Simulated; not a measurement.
# SiP₂H+ (triplet): one geometry, many settings

What do other methods and options give for SiP₂H+ (triplet) at this geometry, and how long do they take?

Computed with an electronic-structure code, Gaussian basis. Level: the settings change from run to run.

13 further runs of the same task are left out: 4 that didn't finish, 9 set aside as unsound or not needed.

### Step 1. The geometry

The geometry is a PBE0/def2-TZVP stationary point (not a proven minimum) of the parent state, kept for this charge and spin.

4 atoms, charge 1, spin multiplicity 3.

Atoms are counted from 1 here; the program's logs count them from 0.

Bond lengths: P1–Si2 2.099 Å, P1–H4 1.429 Å, Si2–P3 2.012 Å. Angles: Si2–P1–H4 87.3°, P1–Si2–P3 175.6°.

Geometry (Å):

```xyz
4
charge 1, multiplicity 3
P     0.0000   -0.4106    1.5463
Si    0.0000   -0.2862   -0.5493
P     0.0000   -0.3217   -2.5613
H     0.0000    1.0184    1.5643
```

### Step 2. NEVPT4(SD)(2,3)/STO-3G

in.yaml

```yaml
crystal:
  periodic: [false, false, false]
  atoms:
    - {symbol: P, position_ang: [-0.000006, -0.410564, 1.546288]}
    - {symbol: Si, position_ang: [0.000029, -0.286152, -0.549294]}
    - {symbol: P, position_ang: [-0.000008, -0.321661, -2.561269]}
    - {symbol: H, position_ang: [-0.000015, 1.018377, 1.564274]}
basis:
  gaussian: {orbitals: STO-3G}
total_charge: 1
magnetization: {spin_polarized: false, initial_magnetization: 2}
correlation: {method: fic_nevpt4_sd, electrons: outside_noble_gas, active_space: {window: {electrons: 2, orbitals: 3}, states: [{multiplicity: 3, weights: [1, 0.5]}], root: 0}}
accuracy: high
```

On the command line:

```console
$ dft run in.yaml --threads 1 --pin off --events-out ev --progress --plain --max-ram 2393MiB
```

Standard output (excerpt; [...] marks lines left out):

```text
Functional definition: HF
  name "HF"
  cite "Fock, Z. Phys. 61, 126 (1930) doi:10.1007/BF01340294"
  parent pbe
[...]
498 factors; integrals over basis functions are off by at most 5.6e-9 eV
[...]
mean field -26115.63528751 eV, -959.7318950024 hartree, gradient 1.9e-8 eV, S^2 2.000000; 9 other end points of the search recorded, 0 dependent functions left out
reference -26115.63528751 eV, -959.7318950024 hartree; 23, 21 occupied and 5, 7 virtual orbitals, 498 factors
state -26115.55636001 eV, -959.7289944703 hartree
state -26111.56637499 eV, -959.5823652255 hartree
state -26115.55636001 eV, -959.7289944703 hartree; corrected -26119.78483755 eV, -959.8843881539 hartree
state -26111.56637499 eV, -959.5823652255 hartree; corrected -26114.61489410 eV, -959.6943962363 hartree
state -26115.22559292 eV, -959.7168390041 hartree
state -26112.03798896 eV, -959.5996967194 hartree
state -26115.22559292 eV, -959.7168390041 hartree; corrected -26120.13373696 eV, -959.8972099706 hartree
state -26112.03798896 eV, -959.5996967194 hartree; corrected -26117.17833328 eV, -959.7886008888 hartree
state -26115.22559292 eV, -959.7168390041 hartree; corrected -26120.13373696 eV, -959.8972099706 hartree
state -26112.03798896 eV, -959.5996967194 hartree; corrected -26117.17833328 eV, -959.7886008888 hartree
WARN: the results are in doubt because another end's mean lies 0.063 eV lower, and its corrected mean 1.087 eV higher
Total energy: -26120.13373696 eV, -959.8972099706 hartree
In doubt: another end's mean lies 0.063 eV lower, and its corrected mean 1.087 eV higher
```

Wall time 3.1 s (1 thread of Arm Neoverse V1, shared host).

From the report: 9 determinants; active occupations (of the averaged states) 1.00, 0.67, 0.33. The program marks this result as in doubt; its last lines say why.

### Step 3. MRCISD+Q(12,7)/6-31G

in.yaml

```yaml
crystal:
  periodic: [false, false, false]
  atoms:
    - {symbol: P, position_ang: [-0.000006, -0.410564, 1.546288]}
    - {symbol: Si, position_ang: [0.000029, -0.286152, -0.549294]}
    - {symbol: P, position_ang: [-0.000008, -0.321661, -2.561269]}
    - {symbol: H, position_ang: [-0.000015, 1.018377, 1.564274]}
basis:
  gaussian: {orbitals: 6-31G}
total_charge: 1
magnetization: {spin_polarized: false, initial_magnetization: 2}
correlation: {method: fic_mrcisd_q, electrons: valence, active_space: {window: {electrons: 12, orbitals: 7}}}
```

Same command.

Standard output (excerpt; [...] marks lines left out):

```text
Functional definition: HF
  name "HF"
  cite "Fock, Z. Phys. 61, 126 (1930) doi:10.1007/BF01340294"
  parent pbe
[...]
452 factors; integrals over basis functions are off by at most 2.5e-4 eV
[...]
mean field -26407.75374454 eV, -970.4670502936 hartree, gradient 1.3e-6 eV, S^2 2.000000; 8 other end points of the search recorded, 0 dependent functions left out
reference -26407.75374454 eV, -970.4670502936 hartree; 23, 21 occupied and 18, 20 virtual orbitals, 452 factors
state -26407.76517236 eV, -970.4674702581 hartree
contracted CI cycle   1: correlation 0.00000000 eV, 0.0000000000 hartree, residual 1.27e1 eV
contracted CI cycle   2: correlation -3.94812935 eV, -0.1450910776 hartree, residual 2.61e0 eV
contracted CI cycle   3: correlation -4.17813035 eV, -0.1535434582 hartree, residual 8.94e-1 eV
contracted CI cycle   4: correlation -4.20559174 eV, -0.1545526459 hartree, residual 2.98e-1 eV
contracted CI cycle   5: correlation -4.20865796 eV, -0.1546653273 hartree, residual 9.72e-2 eV
contracted CI cycle   6: correlation -4.20898620 eV, -0.1546773898 hartree, residual 3.42e-2 eV
contracted CI cycle   7: correlation -4.20902599 eV, -0.1546788523 hartree, residual 1.29e-2 eV
contracted CI cycle   8: correlation -4.20903115 eV, -0.1546790419 hartree, residual 4.88e-3 eV
contracted CI cycle   9: correlation -4.20903191 eV, -0.1546790699 hartree, residual 1.75e-3 eV
state -26407.76517236 eV, -970.4674702581 hartree; corrected -26412.58035887 eV, -970.6444250985 hartree
WARN: 3 active orbitals are nearly empty or full. The corrections depend on them more than the energy does, and are more stable in an active space without them
Total energy: -26412.58035887 eV, -970.6444250985 hartree
```

Wall time 3 s (1 thread of Arm Neoverse V1, shared host).

From the report: 49 determinants; active occupations 2.00, 2.00, 2.00, 2.00, 2.00, 1.00, 1.00. The report marks this result as in doubt.

### Step 4. BCCD(T)/cc-pVDZ

in.yaml

```yaml
crystal:
  periodic: [false, false, false]
  atoms:
    - {symbol: P, position_ang: [-0.000006, -0.410564, 1.546288]}
    - {symbol: Si, position_ang: [0.000029, -0.286152, -0.549294]}
    - {symbol: P, position_ang: [-0.000008, -0.321661, -2.561269]}
    - {symbol: H, position_ang: [-0.000015, 1.018377, 1.564274]}
basis:
  gaussian: {orbitals: cc-pVDZ, fitting: {mean_field: def2-universal-jkfit}}
total_charge: 1
magnetization: {spin_polarized: true, initial_magnetization: 2}
hamiltonian: {xc: {name: PBE0}, pseudopotentials: {relativity: none}}
correlation: {method: bccd_t, electrons: valence, diis_vectors: 12}
scf: {omitted_lower_state_checks: [cluster_reference]}
```

The command is unchanged.

Standard output (excerpt; [...] marks lines left out):

```text
Functional definition: PBE0
  name "PBE0"
  cite "Adamo & Barone, J. Chem. Phys. 110, 6158 (1999) doi:10.1063/1.478522"
  cite "Perdew, Burke & Ernzerhof, Phys. Rev. Lett. 77, 3865 (1996) doi:10.1103/PhysRevLett.77.3865"
  parent pbe
[...]
402 factors; integrals over basis functions are off by at most 3.9e-1 eV
[...]
mean field -26450.26793441 eV, -972.0294179541 hartree, gradient 4.6e-6 eV, S^2 2.064323; 3 other end points of the search recorded, 0 dependent functions left out
15 core orbitals not correlated: weight in the atoms' cores, before any rotation towards them, 1.000 or more for the frozen orbitals, at most 0.000 for the correlated occupied ones
reference -26412.04274744 eV, -970.6246682429 hartree; 8, 6 occupied and 36, 38 virtual orbitals, 402 factors
second order -7.70003651 eV of doubles, -0.30444163 eV of singles
cycle   1  -8.30538576 eV  change   -3.0e-1 eV  update   1.1e-1
[...]
cycle  15  -8.70826383 eV  change   -2.5e-6 eV  update   1.4e-5
perturbative correction -0.46889591 eV, -0.0172316068 hartree
Total energy: -26421.21990718 eV, -970.9619226427 hartree
Checks for a lower state left out: cluster_reference
```

It took 7 s on 1 thread of Arm Neoverse V1, shared host.

From the report: ⟨S²⟩ of the determinant 2.064 (pure triplet: 2.00); correlation -9.1772 eV; largest double amplitude 0.11.

### Step 5. CCSD on ROHF/cc-pVDZ

in.yaml

```yaml
crystal:
  periodic: [false, false, false]
  atoms:
    - {symbol: P, position_ang: [-0.000006, -0.410564, 1.546288]}
    - {symbol: Si, position_ang: [0.000029, -0.286152, -0.549294]}
    - {symbol: P, position_ang: [-0.000008, -0.321661, -2.561269]}
    - {symbol: H, position_ang: [-0.000015, 1.018377, 1.564274]}
basis:
  gaussian: {orbitals: cc-pVDZ}
total_charge: 1
magnetization: {spin_polarized: false, initial_magnetization: 2}
correlation: {method: ccsd, electrons: outside_noble_gas}
output: {forces: true}
```

Same command.

Standard output (excerpt; [...] marks lines left out):

```text
Functional definition: HF
  name "HF"
  cite "Fock, Z. Phys. 61, 126 (1930) doi:10.1007/BF01340294"
  parent pbe
[...]
614 factors; integrals over basis functions are off by at most 1.3e-3 eV
[...]
mean field -26412.15004645 eV, -970.6286114088 hartree, gradient 2.3e-6 eV, S^2 2.000000; 12 other end points of the search recorded, 0 dependent functions left out
[...]
determinant -26412.15004645 eV, -970.6286114088 hartree, with singles and doubles -26420.83085755 eV, -970.9476253324 hartree
determinant -26412.01216318 eV, -970.6235442921 hartree, with singles and doubles -26420.81295623 eV, -970.9469674711 hartree
determinant -26412.00893647 eV, -970.6234257128 hartree, with singles and doubles -26420.43422334 eV, -970.9330492943 hartree
determinant -26411.94030861 eV, -970.6209036853 hartree, with singles and doubles -26420.85160439 eV, -970.9483877648 hartree
[...]
15 core orbitals not correlated: weight in the atoms' cores, before any rotation towards them, 1.000 or more for the frozen orbitals, at most 0.000 for the correlated occupied ones
reference -26411.94030861 eV, -970.6209036853 hartree; 8, 6 occupied and 36, 38 virtual orbitals, 614 factors
second order -7.63415425 eV of doubles, -0.21592733 eV of singles
cycle   1  -8.40979329 eV  change   -6.7e-1 eV  update   1.1e-1
[...]
cycle  19  -8.91501887 eV  change   -1.5e-6 eV  update   1.7e-6
WARN: these amplitudes may be one of several solutions (largest doubles amplitude 0.12, level shift 0.35 eV)
[...]
Total energy: -26420.85532748 eV, -970.9485245859 hartree
Atom 0 at    -0.000006    -0.410564     1.546288 Å, force    -0.000005    -0.381730     0.925567 eV/Å
Atom 1 at     0.000029    -0.286152    -0.549294 Å, force     0.000044     0.174201     1.898461 eV/Å
Atom 2 at    -0.000008    -0.321661    -2.561269 Å, force    -0.000040    -0.063098    -2.759752 eV/Å
Atom 3 at    -0.000015     1.018377     1.564274 Å, force     0.000001     0.270627    -0.064276 eV/Å
Dipole moment:     0.000004     0.132655    -0.004324 e Å
```

It took 26 s on 1 thread of Arm Neoverse V1, shared host.

From the report: correlation -8.9150 eV; T1 0.043; largest double amplitude 0.12. The report flags that the cluster equations may have other roots.

### Step 6. BCCD(T) on ROHF/cc-pVDZ

Edit in.yaml of step 5 so:

```diff
@@ -11,3 +11,2 @@
 magnetization: {spin_polarized: false, initial_magnetization: 2}
-correlation: {method: ccsd, electrons: outside_noble_gas}
-output: {forces: true}
+correlation: {method: bccd_t, electrons: outside_noble_gas, diis_vectors: 2}
```

Same command.

Standard output (excerpt; [...] marks lines left out):

```text
Functional definition: HF
  name "HF"
  cite "Fock, Z. Phys. 61, 126 (1930) doi:10.1007/BF01340294"
  parent pbe
[...]
614 factors; integrals over basis functions are off by at most 1.3e-3 eV
[...]
mean field -26412.15004645 eV, -970.6286114088 hartree, gradient 2.3e-6 eV, S^2 2.000000; 12 other end points of the search recorded, 0 dependent functions left out
[...]
determinant -26412.15004645 eV, -970.6286114088 hartree, with singles and doubles -26420.83085755 eV, -970.9476253324 hartree
determinant -26412.01216318 eV, -970.6235442921 hartree, with singles and doubles -26420.81295623 eV, -970.9469674711 hartree
determinant -26412.00893647 eV, -970.6234257128 hartree, with singles and doubles -26420.43422334 eV, -970.9330492943 hartree
determinant -26411.94030861 eV, -970.6209036853 hartree, with singles and doubles -26420.85160439 eV, -970.9483877648 hartree
[...]
determinant -26412.01216318 eV, -970.6235442921 hartree, with singles and doubles -26420.83812164 eV, -970.9478922828 hartree
determinant -26412.00893647 eV, -970.6234257128 hartree, with singles and doubles -26420.43452147 eV, -970.9330602504 hartree
determinant -26411.94030861 eV, -970.6209036853 hartree, with singles and doubles -26420.85532315 eV, -970.9485244267 hartree
[...]
15 core orbitals not correlated: weight in the atoms' cores, before any rotation towards them, 1.000 or more for the frozen orbitals, at most 0.000 for the correlated occupied ones
reference -26411.94030861 eV, -970.6209036853 hartree; 8, 6 occupied and 36, 38 virtual orbitals, 614 factors
second order -7.63415425 eV of doubles, -0.21592733 eV of singles
cycle   1  -8.91719556 eV  change   -2.2e-3 eV  update   1.8e-2
[...]
cycle  23  -8.91500137 eV  change    4.7e-6 eV  update   1.5e-5
perturbative correction -0.46793432 eV, -0.0171962692 hartree
WARN: these amplitudes may be one of several solutions (largest doubles amplitude 0.11, level shift 0.35 eV)
Total energy: -26421.32324430 eV, -970.9657202119 hartree
```

Run time: 25 s. Hardware: 1 thread of Arm Neoverse V1, shared host.

From the report: correlation -9.3829 eV; largest double amplitude 0.11. The report flags that the cluster equations may have other roots.

### Step 7. CASCI(4,8)/STO-3G

Edit in.yaml of step 6 so:

```diff
@@ -8,5 +8,5 @@
 basis:
-  gaussian: {orbitals: cc-pVDZ}
+  gaussian: {orbitals: STO-3G}
 total_charge: 1
 magnetization: {spin_polarized: false, initial_magnetization: 2}
-correlation: {method: bccd_t, electrons: outside_noble_gas, diis_vectors: 2}
+correlation: {active_space: {window: {electrons: 4, orbitals: 8}, fixed_orbitals: true, states: [{multiplicity: 3, weights: [0.5, 1, 0.5, 1]}]}}
```

Same command.

Standard output (excerpt; [...] marks lines left out):

```text
Functional definition: HF
  name "HF"
  cite "Fock, Z. Phys. 61, 126 (1930) doi:10.1007/BF01340294"
  parent pbe
[...]
475 factors; integrals over basis functions are off by at most 2.8e-8 eV
[...]
mean field -26115.63528748 eV, -959.7318950015 hartree, gradient 2.9e-6 eV, S^2 2.000000; 9 other end points of the search recorded, 0 dependent functions left out
reference -26115.63528748 eV, -959.7318950015 hartree; 23, 21 occupied and 5, 7 virtual orbitals, 475 factors
state -26117.37387015 eV, -959.7957867360 hartree
state -26116.85341168 eV, -959.7766602402 hartree
state -26115.46041401 eV, -959.7254685201 hartree
state -26114.70933884 eV, -959.6978670165 hartree
Total energy: -26115.99329753 eV, -959.7450516283 hartree
```

Run time: 0.81 s. Hardware: 1 thread of Arm Neoverse V1, shared host.

From the report: 784 determinants; active occupations (of the averaged states) 1.26, 1.25, 0.92, 0.41, 0.16, 0.00, 0.00, 0.00.

### Step 8. All runs side by side

 † marks a result that the program doubts.

| level | correlated | functions | energy (eV) | time |
| --- | --- | --- | --- | --- |
| NEVPT4(SD)(2,3)/STO-3G (lowest root of an average) † | outside noble gas | 28 | -26120.1337 | 3.1 s |
| MRCISD+Q(12,7)/6-31G † | valence | 41 | -26412.5804 | 3 s |
| BCCD(T)/cc-pVDZ (on PBE0 orbitals) | valence | 59 | -26421.2199 | 7 s |
| CCSD on ROHF/cc-pVDZ † | outside noble gas | 59 | -26420.8553 | 26 s |
| BCCD(T) on ROHF/cc-pVDZ † | outside noble gas | 59 | -26421.3232 | 25 s |
| CASCI(4,8)/STO-3G (mean of several states) |  | 28 | -26115.9933 | 0.81 s |

### Step 9. Summary of results

| quantity | value |
| --- | --- |
| runs | 6 |
| quickest | CASCI(4,8)/STO-3G (mean of several states), 0.81 s |
| slowest | CCSD on ROHF/cc-pVDZ †, 26 s |

In words: Total energies in different bases, with other cores or another treatment of relativity can't be set against each other. CCSD on ROHF/cc-pVDZ † took 32 times as long as CASCI(4,8)/STO-3G (mean of several states); the jobs differ in more than the method.
